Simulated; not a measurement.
# BSiH (singlet): correlated methods under varied settings at distance B2–H3 = 0.959 Å

What do other methods and options give for BSiH (singlet) at this geometry, and how long do they take?

Method: the settings change from run to run; program: unnamed code, Gaussian basis.

20 further runs of the same task are left out: 2 for a known fault of the program, 16 that didn't finish, 2 set aside as unsound or not needed.

### 1 What is computed

The geometry derives from a PBE0/def2-TZVP stationary point (not a proven minimum). One bond is set to the value named and the two fragments are kept rigid.

3 atoms, charge 0, spin multiplicity 1.

Atoms are counted from 1 here; the program's logs count them from 0.

Bond lengths: Si1–B2 1.895 Å, B2–H3 0.959 Å. Angles: Si1–B2–H3 180.0°.

### 2 HF/STO-3G

in.yaml

```yaml
crystal:
  periodic: [false, false, false]
  atoms:
    - {symbol: Si, position_ang: [0.000000, 0.000000, 1.583099]}
    - {symbol: B, position_ang: [0.000000, 0.000000, -0.312049]}
    - {symbol: H, position_ang: [0.000000, 0.000000, -1.271049]}
basis:
  gaussian: {orbitals: STO-3G, fitting: {mean_field: def2-universal-jkfit}}
magnetization: {spin_polarized: true, initial_magnetization: 0}
hamiltonian: {xc: hf}
accuracy: high
output: {forces: true, orbitals: {seedname: orbitals}}
```

On the command line:

```bash
$ dft run in.yaml --threads 1 --pin off --events-out ev --progress --plain --max-ram 2393MiB
```

The log of the run:

```text
Functional definition: HF
  name "HF"
  cite "Fock, Z. Phys. 61, 126 (1930) doi:10.1007/BF01340294"
  parent pbe
  exchange = exact_x
  correlation = 0
221 factors; integrals over basis functions are off by at most 7.5e-3 eV
mean field evaluation 1: about -8442.9619 eV, gradient 5.9e0 eV
mean field evaluation 2: about -8443.2948 eV, gradient 1.8e0 eV
mean field evaluation 4: about -8443.3372 eV, gradient 3.3e-1 eV
mean field evaluation 8: about -8443.5892 eV, gradient 1.4e0 eV
mean field evaluation 16: about -8443.8397 eV, gradient 2.0e0 eV
mean field evaluation 32: about -8444.1362 eV, gradient 7.1e-1 eV
mean field evaluation 64: about -8444.1925 eV, gradient 6.4e-1 eV
mean field evaluation 96: about -8443.7210 eV, gradient 2.5e0 eV
mean field evaluation 128: about -8443.8199 eV, gradient 1.4e0 eV
mean field evaluation 160: about -8432.8244 eV, gradient 1.1e1 eV
mean field -8444.41571286 eV, -310.3265536171 hartree, gradient 1.9e-8 eV, S^2 1.009075; 11 other end points of the search recorded, 0 dependent functions left out
the calculation of the forces begins
reference -8444.41571286 eV, -310.3265536171 hartree; 10, 10 occupied and 5, 5 virtual orbitals, 221 factors
Total energy: -8444.41571286 eV, -310.3265536171 hartree
Atom 0 at     0.000000     0.000000     1.583099 Å, force     0.000000    -0.000000    -1.846958 eV/Å
Atom 1 at     0.000000     0.000000    -0.312049 Å, force    -0.000000     0.000000    12.838260 eV/Å
Atom 2 at     0.000000     0.000000    -1.271049 Å, force     0.000000    -0.000000   -10.991302 eV/Å
Dipole moment:    -0.000000     0.000000     0.067604 e Å
```

It took 0.21 s on 1 thread of Arm Neoverse V2, shared host.

From the report: ⟨S²⟩ of the determinant 1.009 (pure singlet: 0.00). The determinant is far from a pure spin state, so its energy mixes those of several spin states (harmless only where they are near-degenerate, as at dissociation).

### 3 CASCI(4,2)/def2-SVP

in.yaml

```yaml
crystal:
  periodic: [false, false, false]
  atoms:
    - {symbol: Si, position_ang: [0.000000, 0.000000, 1.583099]}
    - {symbol: B, position_ang: [0.000000, 0.000000, -0.312049]}
    - {symbol: H, position_ang: [0.000000, 0.000000, -1.271049]}
basis:
  gaussian: {orbitals: def2-SVP}
correlation: {active_space: {window: {electrons: 4, orbitals: 2}, fixed_orbitals: true}}
output: {forces: true}
```

Same command.

The log of the run:

```text
Functional definition: HF
  name "HF"
  cite "Fock, Z. Phys. 61, 126 (1930) doi:10.1007/BF01340294"
  parent pbe
  exchange = exact_x
  correlation = 0
363 factors; integrals over basis functions are off by at most 6.7e-4 eV
mean field evaluation 1: about -8540.6838 eV, gradient 1.0e1 eV
mean field evaluation 2: about -8540.6840 eV, gradient 1.0e1 eV
mean field evaluation 4: about -8541.2898 eV, gradient 1.2e0 eV
mean field evaluation 8: about -8541.2970 eV, gradient 8.1e-7 eV
mean field evaluation 16: about -8536.1537 eV, gradient 2.1e-2 eV
mean field evaluation 32: about -8538.6247 eV, gradient 5.9e0 eV
mean field -8541.29701445 eV, -313.8868757819 hartree, gradient 1.0e-6 eV, S^2 0.000000; 5 other end points of the search recorded, 0 dependent functions left out
reference -8541.29701445 eV, -313.8868757819 hartree; 10, 10 occupied and 27, 27 virtual orbitals, 363 factors
state -8541.29701445 eV, -313.8868757819 hartree
the calculation of the forces begins
Total energy: -8541.29701445 eV, -313.8868757819 hartree
Atom 0 at     0.000000     0.000000     1.583099 Å, force    -0.000000     0.000000    -0.365195 eV/Å
Atom 1 at     0.000000     0.000000    -0.312049 Å, force     0.000000     0.000000    11.616050 eV/Å
Atom 2 at     0.000000     0.000000    -1.271049 Å, force     0.000000    -0.000000   -11.250855 eV/Å
Dipole moment:    -0.000000    -0.000000    -0.246792 e Å
```

Run time: 0.24 s. Hardware: 1 thread of Arm Neoverse V2, shared host.

From the report: 1 determinant; active occupations 2.00, 2.00. With so small a space the active step adds no correlation: the energy is the mean field's.

### 4 BCCD(T) on RHF/def2-SVPD

in.yaml: that of step 3 with these lines changed.

```diff
@@ -7,4 +7,4 @@
 basis:
-  gaussian: {orbitals: def2-SVP}
-correlation: {active_space: {window: {electrons: 4, orbitals: 2}, fixed_orbitals: true}}
-output: {forces: true}
+  gaussian: {orbitals: def2-SVPD}
+magnetization: {spin_polarized: false}
+correlation: {method: bccd_t, electrons: valence, diis_vectors: 4}
```

Launched as before.

The log of the run:

```text
Functional definition: HF
  name "HF"
  cite "Fock, Z. Phys. 61, 126 (1930) doi:10.1007/BF01340294"
  parent pbe
  exchange = exact_x
  correlation = 0
510 factors; integrals over basis functions are off by at most 5.2e-4 eV
mean field evaluation 1: about -8540.7202 eV, gradient 1.1e1 eV
mean field evaluation 2: about -8540.7201 eV, gradient 1.1e1 eV
mean field evaluation 4: about -8541.3552 eV, gradient 1.2e0 eV
mean field evaluation 8: about -8541.3635 eV, gradient 2.6e-4 eV
mean field evaluation 16: about -8540.8766 eV, gradient 8.5e0 eV
mean field evaluation 32: about -8536.1961 eV, gradient 2.3e-6 eV
mean field evaluation 64: about -8528.2024 eV, gradient 1.0e0 eV
mean field evaluation 96: about -8541.3635 eV, gradient 4.8e-3 eV
mean field -8541.36351849 eV, -313.8893197603 hartree, gradient 2.9e-6 eV, S^2 0.000000; 5 other end points of the search recorded, 0 dependent functions left out; unrestricted orbitals would lower it
determinant -8541.36351849 eV, -313.8893197603 hartree, with singles and doubles -8546.35416150 eV, -314.0727225082 hartree
determinant -8536.19607082 eV, -313.6994195612 hartree, with singles and doubles -8542.11256815 eV, -313.9168468275 hartree
6 core orbitals not correlated: weight in the atoms' cores, before any rotation towards them, 1.000 or more for the frozen orbitals, at most 0.000 for the correlated occupied ones
reference -8541.36351849 eV, -313.8893197603 hartree; 4, 4 occupied and 42, 42 virtual orbitals, 510 factors
second order -3.96660195 eV of doubles, -0.00000000 eV of singles
cycle   1  -4.95460890 eV  change   -1.2e-1 eV  update   2.0e-2
cycle   2  -4.95794760 eV  change   -3.3e-3 eV  update   6.0e-3
cycle   3  -4.95924188 eV  change   -1.3e-3 eV  update   2.9e-3
cycle   4  -4.95996028 eV  change   -7.2e-4 eV  update   1.9e-3
cycle   5  -4.96104042 eV  change   -1.1e-3 eV  update   1.4e-3
cycle   6  -4.96162506 eV  change   -5.8e-4 eV  update   8.7e-4
cycle   7  -4.96188651 eV  change   -2.6e-4 eV  update   3.1e-4
cycle   8  -4.96188486 eV  change    1.6e-6 eV  update   1.0e-4
cycle   9  -4.96188568 eV  change   -8.1e-7 eV  update   4.1e-5
cycle  10  -4.96188681 eV  change   -1.1e-6 eV  update   1.7e-5
cycle  11  -4.96188512 eV  change    1.7e-6 eV  update   6.3e-6
perturbative correction -0.22467697 eV, -0.0082567265 hartree
Total energy: -8546.55008058 eV, -314.0799224016 hartree
```

Run time: 0.93 s. Hardware: 1 thread of Arm Neoverse V2, shared host.

From the report: correlation -5.1866 eV; largest double amplitude 0.14.

### 5 CCSD on UHF/6-31G

in.yaml

```yaml
crystal:
  periodic: [false, false, false]
  atoms:
    - {symbol: Si, position_ang: [0.000000, 0.000000, 1.583099]}
    - {symbol: B, position_ang: [0.000000, 0.000000, -0.312049]}
    - {symbol: H, position_ang: [0.000000, 0.000000, -1.271049]}
basis:
  gaussian: {orbitals: 6-31G}
magnetization: {spin_polarized: true, initial_magnetization: 0}
hamiltonian: {pseudopotentials: {relativity: scalar}}
correlation: {method: ccsd, electrons: outside_noble_gas, diis_vectors: 1}
accuracy: high
```

Launched as before.

The log of the run:

```text
Functional definition: HF
  name "HF"
  cite "Fock, Z. Phys. 61, 126 (1930) doi:10.1007/BF01340294"
  parent pbe
  exchange = exact_x
  correlation = 0
507 factors; integrals over basis functions are off by at most 3.8e-9 eV
mean field evaluation 1: about -8557.9114 eV, gradient 6.2e0 eV
mean field evaluation 2: about -8557.9123 eV, gradient 6.2e0 eV
mean field evaluation 4: about -8558.3495 eV, gradient 2.9e-1 eV
mean field evaluation 8: about -8558.3507 eV, gradient 4.6e-7 eV
mean field evaluation 16: about -8558.4127 eV, gradient 4.3e-1 eV
mean field evaluation 32: about -8558.4401 eV, gradient 4.1e-3 eV
mean field evaluation 64: about -8558.4400 eV, gradient 1.9e-3 eV
mean field evaluation 96: about -8559.0824 eV, gradient 5.8e-2 eV
mean field evaluation 128: about -8559.0817 eV, gradient 1.6e-1 eV
mean field evaluation 160: about -8559.0823 eV, gradient 8.5e-3 eV
mean field evaluation 192: about -8558.4400 eV, gradient 8.3e-6 eV
mean field evaluation 224: about -8559.0796 eV, gradient 1.7e-1 eV
mean field evaluation 256: about -8559.0809 eV, gradient 4.2e-2 eV
mean field evaluation 288: about -8558.3507 eV, gradient 4.2e-3 eV
mean field evaluation 320: about -8557.1390 eV, gradient 7.8e-3 eV
mean field evaluation 352: about -8557.1387 eV, gradient 2.3e-1 eV
mean field evaluation 384: about -8554.9211 eV, gradient 3.7e-1 eV
mean field evaluation 416: about -8559.0822 eV, gradient 1.1e-2 eV
mean field evaluation 448: about -8557.1894 eV, gradient 4.8e-1 eV
mean field evaluation 480: about -8559.0778 eV, gradient 1.4e-1 eV
mean field evaluation 512: about -8557.3367 eV, gradient 4.3e-2 eV
mean field evaluation 544: about -8557.1390 eV, gradient 1.3e-3 eV
mean field evaluation 576: about -8554.9199 eV, gradient 3.2e-1 eV
mean field evaluation 608: about -8554.2877 eV, gradient 7.2e-2 eV
mean field evaluation 640: about -8559.0822 eV, gradient 2.3e-2 eV
mean field evaluation 672: about -8558.4400 eV, gradient 6.9e-4 eV
mean field evaluation 704: about -8557.3368 eV, gradient 3.5e-3 eV
mean field evaluation 736: about -8559.0721 eV, gradient 2.3e-1 eV
mean field evaluation 768: about -8556.8396 eV, gradient 6.5e0 eV
mean field evaluation 800: about -8558.3359 eV, gradient 1.1e0 eV
mean field evaluation 832: about -8557.2319 eV, gradient 1.3e-2 eV
mean field evaluation 864: about -8557.0700 eV, gradient 2.4e0 eV
mean field evaluation 896: about -8554.2874 eV, gradient 1.3e-2 eV
mean field evaluation 928: about -8555.1994 eV, gradient 2.4e-2 eV
mean field evaluation 960: about -8554.0836 eV, gradient 9.8e0 eV
mean field -8559.08234211 eV, -314.5404745181 hartree, gradient 1.9e-8 eV, S^2 1.000002; 27 other end points of the search recorded, 0 dependent functions left out
determinant -8559.08234211 eV, -314.5404745181 hartree, with singles and doubles -8561.76562195 eV, -314.6390832335 hartree
determinant -8558.44002810 eV, -314.5168699135 hartree, with singles and doubles -8561.31276706 eV, -314.6224411232 hartree
determinant -8558.40005405 eV, -314.5154008942 hartree, with singles and doubles -8561.26407221 eV, -314.6206516206 hartree
determinant -8557.33684653 eV, -314.4763287388 hartree, with singles and doubles -8560.37570404 eV, -314.5880046923 hartree
determinant -8557.23193837 eV, -314.4724734351 hartree, with singles and doubles -8560.39323026 eV, -314.5886487690 hartree
determinant -8557.13895113 eV, -314.4690562170 hartree, with singles and doubles -8560.38158562 eV, -314.5882208366 hartree
determinant -8559.08234211 eV, -314.5404745181 hartree, with singles and doubles -8561.79299647 eV, -314.6400892286 hartree
determinant -8558.44002810 eV, -314.5168699135 hartree, with singles and doubles -8561.31569919 eV, -314.6225488770 hartree
determinant -8558.40005405 eV, -314.5154008942 hartree, with singles and doubles -8561.31434674 eV, -314.6224991755 hartree
determinant -8558.35074920 eV, -314.5135889746 hartree, with singles and doubles -8561.31627974 eV, -314.6225702117 hartree
6 core orbitals not correlated: weight in the atoms' cores, before any rotation towards them, 1.000 or more for the frozen orbitals, at most 0.000 for the correlated occupied ones
reference -8559.08234211 eV, -314.5404745181 hartree; 4, 4 occupied and 14, 14 virtual orbitals, 507 factors
second order -2.02950581 eV of doubles, -0.00000000 eV of singles
cycle   1  -2.71065732 eV  change   -3.0e-6 eV  update   2.6e-6
cycle   2  -2.71065918 eV  change   -1.9e-6 eV  update   1.5e-6
cycle   3  -2.71065907 eV  change    1.0e-7 eV  update   5.5e-7
cycle   4  -2.71065879 eV  change    2.8e-7 eV  update   4.5e-7
cycle   5  -2.71065832 eV  change    4.7e-7 eV  update   3.7e-7
cycle   6  -2.71065788 eV  change    4.4e-7 eV  update   2.6e-7
cycle   7  -2.71065757 eV  change    3.1e-7 eV  update   1.9e-7
cycle   8  -2.71065736 eV  change    2.1e-7 eV  update   1.2e-7
cycle   9  -2.71065738 eV  change   -1.7e-8 eV  update   6.3e-8
cycle  10  -2.71065739 eV  change   -1.4e-8 eV  update   5.3e-8
cycle  11  -2.71065739 eV  change   4.9e-10 eV  update   3.6e-8
cycle  12  -2.71065714 eV  change    2.5e-7 eV  update   2.6e-7
cycle  13  -2.71065717 eV  change   -2.9e-8 eV  update   2.3e-7
cycle  14  -2.71065739 eV  change   -2.2e-7 eV  update   1.9e-7
cycle  15  -2.71065767 eV  change   -2.8e-7 eV  update   1.3e-7
cycle  16  -2.71065791 eV  change   -2.4e-7 eV  update   8.2e-8
cycle  17  -2.71065801 eV  change   -9.7e-8 eV  update   4.0e-8
cycle  18  -2.71065804 eV  change   -3.3e-8 eV  update   2.3e-8
cycle  19  -2.71065805 eV  change   -7.7e-9 eV  update   1.6e-8
cycle  20  -2.71065805 eV  change   -1.1e-9 eV  update   1.3e-8
cycle  21  -2.71065804 eV  change    2.7e-9 eV  update   1.2e-8
cycle  22  -2.71065804 eV  change    6.5e-9 eV  update   1.1e-8
cycle  23  -2.71065803 eV  change    9.8e-9 eV  update   9.3e-9
cycle  24  -2.71065801 eV  change    1.4e-8 eV  update   7.6e-9
cycle  25  -2.71065800 eV  change    1.1e-8 eV  update   5.5e-9
cycle  26  -2.71065800 eV  change    7.3e-9 eV  update   3.8e-9
cycle  27  -2.71065799 eV  change    3.0e-9 eV  update   2.6e-9
cycle  28  -2.71065799 eV  change    1.1e-9 eV  update   2.0e-9
cycle  29  -2.71065799 eV  change   9.9e-11 eV  update   1.7e-9
cycle  30  -2.71065799 eV  change  -3.3e-10 eV  update   1.5e-9
cycle  31  -2.71065799 eV  change  -6.5e-10 eV  update   1.4e-9
cycle  32  -2.71065799 eV  change   -1.1e-9 eV  update   1.2e-9
cycle  33  -2.71065800 eV  change   -1.3e-9 eV  update   1.0e-9
cycle  34  -2.71065800 eV  change   -1.4e-9 eV  update  8.2e-10
cycle  35  -2.71065800 eV  change   -1.0e-9 eV  update  6.2e-10
cycle  36  -2.71065800 eV  change  -6.8e-10 eV  update  4.7e-10
WARN: the results are in doubt because among natural orbitals full CI differs from the method by +0.344 eV
Total energy: -8561.79300011 eV, -314.6400893622 hartree
Relativity: scalar
In doubt: among natural orbitals full CI differs from the method by +0.344 eV
```

It took 1.9 s on 1 thread of Arm Neoverse V2, shared host.

From the report: ⟨S²⟩ of the determinant 1.000 (pure singlet: 0.00); correlation -2.7107 eV; T1 0.015; largest double amplitude 0.28. The determinant is far from a pure spin state, so its energy mixes those of several spin states (harmless only where they are near-degenerate, as at dissociation). Mind the lines of doubt at the end of the log.

### 6 BCCD on RHF/def2-TZVP

in.yaml

```yaml
crystal:
  periodic: [false, false, false]
  atoms:
    - {symbol: Si, position_ang: [0.000000, 0.000000, 1.583099]}
    - {symbol: B, position_ang: [0.000000, 0.000000, -0.312049]}
    - {symbol: H, position_ang: [0.000000, 0.000000, -1.271049]}
basis:
  gaussian: {orbitals: def2-TZVP}
magnetization: {spin_polarized: false}
correlation: {method: bccd, electrons: valence}
```

The command is unchanged.

The log of the run:

```text
Functional definition: HF
  name "HF"
  cite "Fock, Z. Phys. 61, 126 (1930) doi:10.1007/BF01340294"
  parent pbe
  exchange = exact_x
  correlation = 0
460 factors; integrals over basis functions are off by at most 1.2e-3 eV
mean field evaluation 1: about -8544.1320 eV, gradient 1.2e1 eV
mean field evaluation 2: about -8544.1351 eV, gradient 1.2e1 eV
mean field evaluation 4: about -8544.8873 eV, gradient 1.5e0 eV
mean field evaluation 8: about -8544.8990 eV, gradient 2.4e-4 eV
mean field evaluation 16: about -8544.8840 eV, gradient 1.5e0 eV
mean field evaluation 32: about -8544.8987 eV, gradient 2.7e-1 eV
mean field evaluation 64: about -8531.7191 eV, gradient 7.3e-3 eV
mean field evaluation 96: about -8539.5376 eV, gradient 3.5e0 eV
mean field -8544.89900675 eV, -314.0192465573 hartree, gradient 2.9e-6 eV, S^2 0.000000; 2 other end points of the search recorded, 0 dependent functions left out; unrestricted orbitals would lower it
6 core orbitals not correlated: weight in the atoms' cores, before any rotation towards them, 1.000 or more for the frozen orbitals, at most 0.000 for the correlated occupied ones
reference -8544.89900675 eV, -314.0192465573 hartree; 4, 4 occupied and 64, 64 virtual orbitals, 460 factors
second order -4.58168657 eV of doubles, -0.00000000 eV of singles
cycle   1  -5.20855393 eV  change   -6.3e-1 eV  update   8.0e-2
cycle   2  -5.48430500 eV  change   -2.8e-1 eV  update   3.6e-2
cycle   3  -5.52172952 eV  change   -3.7e-2 eV  update   1.6e-2
cycle   4  -5.52423428 eV  change   -2.5e-3 eV  update   8.6e-3
cycle   5  -5.52603195 eV  change   -1.8e-3 eV  update   5.3e-3
cycle   6  -5.52818234 eV  change   -2.2e-3 eV  update   3.6e-3
cycle   7  -5.52988604 eV  change   -1.7e-3 eV  update   1.8e-3
cycle   8  -5.53005103 eV  change   -1.6e-4 eV  update   7.1e-4
cycle   9  -5.52981628 eV  change    2.3e-4 eV  update   3.3e-4
cycle  10  -5.52978626 eV  change    3.0e-5 eV  update   1.4e-4
cycle  11  -5.52982846 eV  change   -4.2e-5 eV  update   5.3e-5
cycle  12  -5.52982665 eV  change    1.8e-6 eV  update   1.5e-5
cycle  13  -5.52982115 eV  change    5.5e-6 eV  update   5.4e-6
cycle  14  -5.52981688 eV  change    4.3e-6 eV  update   1.9e-6
Total energy: -8550.42882362 eV, -314.2224635794 hartree
```

Run time: 1.2 s. Hardware: 1 thread of Arm Neoverse V2, shared host.

From the report: correlation -5.5298 eV; largest double amplitude 0.13.

### 7 CCSD(T) on RHF/x2c-TZVPPall

in.yaml: that of step 6 with these lines changed.

```diff
@@ -7,4 +7,5 @@
 basis:
-  gaussian: {orbitals: def2-TZVP}
+  gaussian: {orbitals: x2c-TZVPPall}
 magnetization: {spin_polarized: false}
-correlation: {method: bccd, electrons: valence}
+correlation: {method: ccsd_t, electrons: outside_noble_gas}
+output: {forces: true}
```

The command is unchanged.

The log of the run:

```text
Functional definition: HF
  name "HF"
  cite "Fock, Z. Phys. 61, 126 (1930) doi:10.1007/BF01340294"
  parent pbe
  exchange = exact_x
  correlation = 0
511 factors; integrals over basis functions are off by at most 1.2e-3 eV
mean field evaluation 1: about -8560.7347 eV, gradient 1.2e1 eV
mean field evaluation 2: about -8560.7349 eV, gradient 1.2e1 eV
mean field evaluation 4: about -8561.4965 eV, gradient 1.6e0 eV
mean field evaluation 8: about -8561.5090 eV, gradient 2.4e-4 eV
mean field evaluation 16: about -8561.5086 eV, gradient 2.1e-1 eV
mean field evaluation 32: about -8561.4223 eV, gradient 4.4e0 eV
mean field evaluation 64: about -8556.2714 eV, gradient 3.9e-1 eV
mean field evaluation 96: about -8556.2750 eV, gradient 2.0e-3 eV
mean field -8561.50897894 eV, -314.6296517768 hartree, gradient 4.5e-6 eV, S^2 0.000000; 2 other end points of the search recorded, 0 dependent functions left out; unrestricted orbitals would lower it
6 core orbitals not correlated: weight in the atoms' cores, before any rotation towards them, 1.000 or more for the frozen orbitals, at most 0.000 for the correlated occupied ones
reference -8561.50897894 eV, -314.6296517768 hartree; 4, 4 occupied and 77, 77 virtual orbitals, 511 factors
second order -4.69841159 eV of doubles, -0.00000000 eV of singles
cycle   1  -5.29466765 eV  change   -6.0e-1 eV  update   8.0e-2
cycle   2  -5.58577235 eV  change   -2.9e-1 eV  update   3.6e-2
cycle   3  -5.62495831 eV  change   -3.9e-2 eV  update   1.5e-2
cycle   4  -5.62859611 eV  change   -3.6e-3 eV  update   8.0e-3
cycle   5  -5.62989760 eV  change   -1.3e-3 eV  update   5.0e-3
cycle   6  -5.63130668 eV  change   -1.4e-3 eV  update   3.2e-3
cycle   7  -5.63294583 eV  change   -1.6e-3 eV  update   1.6e-3
cycle   8  -5.63297326 eV  change   -2.7e-5 eV  update   6.5e-4
cycle   9  -5.63273166 eV  change    2.4e-4 eV  update   3.0e-4
cycle  10  -5.63279689 eV  change   -6.5e-5 eV  update   1.2e-4
cycle  11  -5.63282707 eV  change   -3.0e-5 eV  update   4.2e-5
cycle  12  -5.63282358 eV  change    3.5e-6 eV  update   1.2e-5
cycle  13  -5.63281388 eV  change    9.7e-6 eV  update   4.3e-6
cycle  14  -5.63281074 eV  change    3.1e-6 eV  update   1.7e-6
perturbative correction -0.28304583 eV, -0.0104017425 hartree
the calculation of the forces begins
Total energy: -8567.42483552 eV, -314.8470554961 hartree
Relativity: scalar
Atom 0 at     0.000000     0.000000     1.583099 Å, force     0.000000     0.000000     0.103734 eV/Å
Atom 1 at     0.000000     0.000000    -0.312049 Å, force     0.000000    -0.000000    10.186202 eV/Å
Atom 2 at     0.000000     0.000000    -1.271049 Å, force     0.000000     0.000000   -10.289936 eV/Å
Dipole moment:    -0.000000     0.000000    -0.176875 e Å
```

Wall time 4.6 s (1 thread of Arm Neoverse V2, shared host); peak memory 0.29 GiB.

From the report: correlation -5.9159 eV; T1 0.018; largest double amplitude 0.14.

(Continued in part 2 of 2.)
